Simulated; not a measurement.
**Mg₂+ (doublet): correlated methods under varied settings at distance Mg1–Mg2 = 2.418 Å**

Aim: run Mg₂+ (doublet) at one geometry under a spread of methods and options, and see what each costs and gives.

Method: the settings change from run to run; program: unnamed code, Gaussian basis.

37 further runs of the same task are left out: 32 that didn't finish, 5 set aside as unsound or not needed.

## Step 1: The system

The geometry derives from a PBE0/def2-TZVP stationary point (not a proven minimum). One bond is set to the value named and the two fragments are kept rigid.

2 atoms, charge 1, spin multiplicity 2.

Atoms are counted from 1 here; the program's logs count them from 0.

Bond lengths: Mg1–Mg2 2.418 Å.

## Step 2: CASSCF(3,10)/6-31G*

Input file in.yaml:

```yaml
crystal:
  periodic: [false, false, false]
  atoms:
    - {symbol: Mg, position_ang: [0.000000, 0.000000, 0.000000]}
    - {symbol: Mg, position_ang: [0.000000, 0.000000, 2.418000]}
basis:
  gaussian: {orbitals: "6-31G*"}
total_charge: 1
magnetization: {spin_polarized: false, initial_magnetization: 1}
correlation: {active_space: {window: {electrons: 3, orbitals: 10}, states: [{multiplicity: 2, weights: [1, 1, 1, 0.5]}, {multiplicity: 4, weights: [1]}], root: 0}}
accuracy: high
output: {forces: true}
```

On the command line:

```
$ dft run in.yaml --threads 1 --pin off --events-out ev --progress --plain --max-ram 2393MiB
```

Output:

```text
Functional definition: HF
  name "HF"
  cite "Fock, Z. Phys. 61, 126 (1930) doi:10.1007/BF01340294"
  parent pbe
  exchange = exact_x
  correlation = 0
594 factors; integrals over basis functions are off by at most 3.5e-9 eV
mean field evaluation 1: about -10855.8650 eV, gradient 3.2e0 eV
mean field evaluation 2: about -10855.8812 eV, gradient 3.3e0 eV
mean field evaluation 4: about -10856.0303 eV, gradient 1.5e-1 eV
mean field evaluation 8: about -10856.0306 eV, gradient 5.1e-4 eV
mean field evaluation 16: about -10856.0250 eV, gradient 1.1e-1 eV
mean field -10856.03064377 eV, -398.9517676768 hartree, gradient 9.2e-8 eV, S^2 0.750000; 4 other end points of the search recorded, 0 dependent functions left out
reference -10856.03064377 eV, -398.9517676768 hartree; 12, 11 occupied and 26, 27 virtual orbitals, 594 factors
state -10857.18668577 eV, -398.9942514366 hartree
state -10855.60824706 eV, -398.9362448837 hartree
state -10855.58125012 eV, -398.9352527645 hartree
state -10855.01042026 eV, -398.9142751541 hartree
state -10853.68370493 eV, -398.8655192653 hartree
the calculation of the forces begins
Total energy: -10857.18668577 eV, -398.9942514366 hartree
Atom 0 at     0.000000     0.000000     0.000000 Å, force     0.000000    -0.000000    -3.069587 eV/Å
Atom 1 at     0.000000     0.000000     2.418000 Å, force    -0.000000     0.000000     3.069587 eV/Å
Dipole moment:    -0.000000     0.000000     0.000000 e Å
```

Wall time 4.5 s (1 thread of Arm Neoverse V2, shared host).

From the report: 450 determinants; active occupations (of the averaged states) 1.65, 0.52, 0.45, 0.23, 0.11, 0.01, 0.01, 0.01, 0.01, 0.01.

## Step 3: NEVPT4(SD)(13,8)/6-31G

Input file in.yaml:

```yaml
crystal:
  periodic: [false, false, false]
  atoms:
    - {symbol: Mg, position_ang: [0.000000, 0.000000, 0.000000]}
    - {symbol: Mg, position_ang: [0.000000, 0.000000, 2.418000]}
basis:
  gaussian: {orbitals: 6-31G}
total_charge: 1
magnetization: {spin_polarized: false, initial_magnetization: 1}
correlation: {method: fic_nevpt4_sd, electrons: all, active_space: {window: {electrons: 13, orbitals: 8}}}
scf: {lower_state_search: light}
```

The command is unchanged.

Output:

```text
Functional definition: HF
  name "HF"
  cite "Fock, Z. Phys. 61, 126 (1930) doi:10.1007/BF01340294"
  parent pbe
  exchange = exact_x
  correlation = 0
264 factors; integrals over basis functions are off by at most 7.7e-5 eV
mean field evaluation 1: about -10855.7776 eV, gradient 3.1e0 eV
mean field evaluation 2: about -10855.7955 eV, gradient 3.2e0 eV
mean field evaluation 4: about -10855.9459 eV, gradient 1.4e-1 eV
mean field evaluation 8: about -10855.9463 eV, gradient 7.6e-7 eV
mean field evaluation 16: about -10855.9453 eV, gradient 4.1e-2 eV
mean field -10855.94634834 eV, -398.9486698769 hartree, gradient 3.7e-6 eV, S^2 0.750000; 4 other end points of the search recorded, 0 dependent functions left out
reference -10855.94634834 eV, -398.9486698769 hartree; 12, 11 occupied and 14, 15 virtual orbitals, 264 factors
state -10856.36123152 eV, -398.9639165525 hartree
state -10856.36123152 eV, -398.9639165525 hartree; corrected -10857.06009634 eV, -398.9895993608 hartree
WARN: 5 active orbitals are nearly empty or full. The corrections depend on them more than the energy does, and are more stable in an active space without them
Total energy: -10857.06009634 eV, -398.9895993608 hartree
```

Run time: 1.5 s. Hardware: 1 thread of Arm Neoverse V2, shared host.

From the report: 78 determinants; active occupations 2.00, 2.00, 2.00, 2.00, 2.00, 1.94, 1.00, 0.06. The report marks this result as in doubt.

## Step 4: CCSDT(Q) on UHF/def2-SVPD

Input file in.yaml:

```yaml
crystal:
  periodic: [false, false, false]
  atoms:
    - {symbol: Mg, position_ang: [0.000000, 0.000000, 0.000000]}
    - {symbol: Mg, position_ang: [0.000000, 0.000000, 2.418000]}
basis:
  gaussian: {orbitals: def2-SVPD}
total_charge: 1
magnetization: {spin_polarized: true, initial_magnetization: 1}
correlation: {method: ccsdt_q, electrons: outside_noble_gas}
output: {forces: true}
```

Same command.

Output:

```text
Functional definition: HF
  name "HF"
  cite "Fock, Z. Phys. 61, 126 (1930) doi:10.1007/BF01340294"
  parent pbe
  exchange = exact_x
  correlation = 0
572 factors; integrals over basis functions are off by at most 1.2e-7 eV
mean field evaluation 1: about -10852.5233 eV, gradient 2.7e0 eV
mean field evaluation 2: about -10852.5931 eV, gradient 2.9e0 eV
mean field evaluation 4: about -10852.8869 eV, gradient 5.8e-1 eV
mean field evaluation 8: about -10852.9140 eV, gradient 1.5e-2 eV
mean field evaluation 16: about -10852.7143 eV, gradient 1.3e0 eV
mean field evaluation 32: about -10851.4040 eV, gradient 8.2e-1 eV
mean field evaluation 64: about -10851.4426 eV, gradient 5.7e-3 eV
mean field evaluation 96: about -10851.4427 eV, gradient 6.9e-4 eV
mean field -10852.91402738 eV, -398.8372341367 hartree, gradient 1.9e-6 eV, S^2 0.842101; 4 other end points of the search recorded, 0 dependent functions left out
determinant -10852.91402738 eV, -398.8372341367 hartree, with singles and doubles -10853.91671096 eV, -398.8740820787 hartree
determinant -10851.44265176 eV, -398.7831620801 hartree, with singles and doubles -10852.50814925 eV, -398.8223183907 hartree
determinant -10850.32733535 eV, -398.7421749582 hartree, with singles and doubles -10851.67240472 eV, -398.7916053455 hartree
10 core orbitals not correlated: weight in the atoms' cores, before any rotation towards them, 1.000 or more for the frozen orbitals, at most 0.000 for the correlated occupied ones
reference -10852.91402738 eV, -398.8372341367 hartree; 2, 1 occupied and 30, 31 virtual orbitals, 572 factors
second order -0.59316039 eV of doubles, -0.00000000 eV of singles
cycle   1  -0.79390454 eV  change   -2.0e-1 eV  update   6.6e-2
cycle   2  -0.97584280 eV  change   -1.8e-1 eV  update   4.0e-2
cycle   3  -1.00270990 eV  change   -2.7e-2 eV  update   1.5e-2
cycle   4  -1.01390504 eV  change   -1.1e-2 eV  update   5.0e-3
cycle   5  -1.01086013 eV  change    3.0e-3 eV  update   1.7e-3
cycle   6  -1.01164053 eV  change   -7.8e-4 eV  update   5.6e-4
cycle   7  -1.01213433 eV  change   -4.9e-4 eV  update   1.5e-4
cycle   8  -1.01196578 eV  change    1.7e-4 eV  update   4.6e-5
cycle   9  -1.01200152 eV  change   -3.6e-5 eV  update   1.6e-5
cycle  10  -1.01200624 eV  change   -4.7e-6 eV  update   4.8e-6
cycle  11  -1.01200551 eV  change    7.3e-7 eV  update   1.5e-6
cycle  12  -1.01200504 eV  change    4.7e-7 eV  update   5.8e-7
cycle  13  -1.01200510 eV  change   -6.0e-8 eV  update   2.1e-7
perturbative correction 0.00000000 eV, 0.0000000000 hartree
the calculation of the forces begins
Total energy: -10853.92603247 eV, -398.8744246380 hartree
Atom 0 at     0.000000     0.000000     0.000000 Å, force    -0.000000    -0.000000    -3.188209 eV/Å
Atom 1 at     0.000000     0.000000     2.418000 Å, force     0.000000     0.000000     3.188209 eV/Å
Dipole moment:    -0.000000     0.000000    -0.000000 e Å
```

Run time: 6.5 s. Hardware: 1 thread of Arm Neoverse V2, shared host.

From the report: ⟨S²⟩ of the determinant 0.842 (pure doublet: 0.75); correlation -1.0120 eV; T1 0.043; largest double amplitude 0.12.

## Step 5: CCSDT(Q)/B/cc-pVDZ

Input file in.yaml:

```yaml
crystal:
  periodic: [false, false, false]
  atoms:
    - {symbol: Mg, position_ang: [0.000000, 0.000000, 0.000000]}
    - {symbol: Mg, position_ang: [0.000000, 0.000000, 2.418000]}
basis:
  gaussian: {orbitals: cc-pVDZ}
total_charge: 1
magnetization: {spin_polarized: true, initial_magnetization: 1}
hamiltonian: {xc: {name: PBE}}
correlation: {method: ccsdt_q_b, electrons: outside_noble_gas}
output: {forces: true}
```

Same command.

Output:

```text
Functional definition: PBE
  name "PBE"
  cite "Perdew, Burke & Ernzerhof, Phys. Rev. Lett. 77, 3865 (1996) doi:10.1103/PhysRevLett.77.3865"
  parent pbe
  parameter kappa = 0.804
  parameter beta = 0.06672455060314922
  exchange = pbe_x(kappa = kappa, mu = beta*pi^2/3)
  correlation = pbe_c(beta = beta)
634 factors; integrals over basis functions are off by at most 1.2e-7 eV
mean field evaluation 1: about -10874.3543 eV, gradient 3.9e0 eV
mean field evaluation 2: about -10874.3514 eV, gradient 3.9e0 eV
mean field evaluation 4: about -10874.6490 eV, gradient 1.1e-1 eV
mean field evaluation 8: about -10874.6488 eV, gradient 2.8e-3 eV
mean field evaluation 16: about -10873.0299 eV, gradient 2.1e0 eV
mean field evaluation 32: about -10874.6486 eV, gradient 6.0e-2 eV
mean field -10874.64882004 eV, -399.6359730349 hartree, gradient 2.3e-6 eV, S^2 0.759160; 2 other end points of the search recorded, 0 dependent functions left out
10 core orbitals not correlated: weight in the atoms' cores, before any rotation towards them, 1.000 or more for the frozen orbitals, at most 0.000 for the correlated occupied ones
reference -10856.67916712 eV, -398.9756004701 hartree; 2, 1 occupied and 24, 25 virtual orbitals, 634 factors
second order -0.78146579 eV of doubles, -0.05285160 eV of singles
cycle   1  -1.04793697 eV  change   -2.1e-1 eV  update   6.1e-2
cycle   2  -1.19702643 eV  change   -1.5e-1 eV  update   3.0e-2
cycle   3  -1.20948454 eV  change   -1.2e-2 eV  update   8.9e-3
cycle   4  -1.21614790 eV  change   -6.7e-3 eV  update   3.9e-3
cycle   5  -1.21518646 eV  change    9.6e-4 eV  update   1.6e-3
cycle   6  -1.21510669 eV  change    8.0e-5 eV  update   4.1e-4
cycle   7  -1.21523936 eV  change   -1.3e-4 eV  update   1.1e-4
cycle   8  -1.21519996 eV  change    3.9e-5 eV  update   3.1e-5
cycle   9  -1.21520723 eV  change   -7.3e-6 eV  update   1.1e-5
cycle  10  -1.21521183 eV  change   -4.6e-6 eV  update   2.9e-6
cycle  11  -1.21521182 eV  change    9.3e-9 eV  update   8.3e-7
cycle  12  -1.21521137 eV  change    4.5e-7 eV  update   3.1e-7
cycle  13  -1.21521147 eV  change   -1.0e-7 eV  update   7.3e-8
perturbative correction 0.00000000 eV, 0.0000000000 hartree
the calculation of the forces begins
Total energy: -10857.89437859 eV, -399.0202586679 hartree
Atom 0 at     0.000000     0.000000     0.000000 Å, force    -0.000000    -0.000000    -3.077828 eV/Å
Atom 1 at     0.000000     0.000000     2.418000 Å, force     0.000000     0.000000     3.077828 eV/Å
Dipole moment:     0.000000     0.000000     0.000000 e Å
```

Wall time 6 s (1 thread of Arm Neoverse V2, shared host).

From the report: ⟨S²⟩ of the determinant 0.759 (pure doublet: 0.75); correlation -1.2152 eV; T1 0.022; largest double amplitude 0.12. The orbitals are Kohn-Sham ones, so correlation energy and T1 don't compare with those on Hartree-Fock orbitals.

## Step 6: NEVPT4(SD)(1,2)/6-31G

Input file in.yaml:

```yaml
crystal:
  periodic: [false, false, false]
  atoms:
    - {symbol: Mg, position_ang: [0.000000, 0.000000, 0.000000]}
    - {symbol: Mg, position_ang: [0.000000, 0.000000, 2.418000]}
basis:
  gaussian: {orbitals: 6-31G}
total_charge: 1
magnetization: {spin_polarized: false, initial_magnetization: 1}
correlation: {method: fic_nevpt4_sd, electrons: outside_noble_gas, active_space: {window: {electrons: 1, orbitals: 2}}}
scf: {lower_state_search: off}
```

The command is unchanged.

Output:

```text
Functional definition: HF
  name "HF"
  cite "Fock, Z. Phys. 61, 126 (1930) doi:10.1007/BF01340294"
  parent pbe
  exchange = exact_x
  correlation = 0
these checks for a lower state are left out or cut short: stability, starts, cluster_reference, orbital_swaps, neighbouring_geometries, increment
264 factors; integrals over basis functions are off by at most 7.7e-5 eV
mean field evaluation 1: about -10855.7776 eV, gradient 3.1e0 eV
mean field evaluation 2: about -10855.7955 eV, gradient 3.2e0 eV
mean field evaluation 4: about -10855.9459 eV, gradient 1.4e-1 eV
mean field evaluation 8: about -10855.9463 eV, gradient 7.6e-7 eV
mean field -10855.94634834 eV, -398.9486698769 hartree, gradient 3.7e-6 eV, S^2 0.750000; 0 other end points of the search recorded, 0 dependent functions left out
reference -10855.94634834 eV, -398.9486698769 hartree; 12, 11 occupied and 14, 15 virtual orbitals, 264 factors
state -10855.94634834 eV, -398.9486698769 hartree
state -10855.94634834 eV, -398.9486698769 hartree; corrected -10856.98155043 eV, -398.9867128520 hartree
WARN: 1 active orbitals are nearly empty or full. The corrections depend on them more than the energy does, and are more stable in an active space without them
Total energy: -10856.98155043 eV, -398.9867128520 hartree
Checks for a lower state left out: stability, starts, cluster_reference, orbital_swaps, neighbouring_geometries, increment
```

Wall time 0.27 s (1 thread of Arm Neoverse V2, shared host).

From the report: 1 determinant; active occupations 1.00, 0.00. The report marks this result as in doubt.

(Part 1 of 2 ends here.)
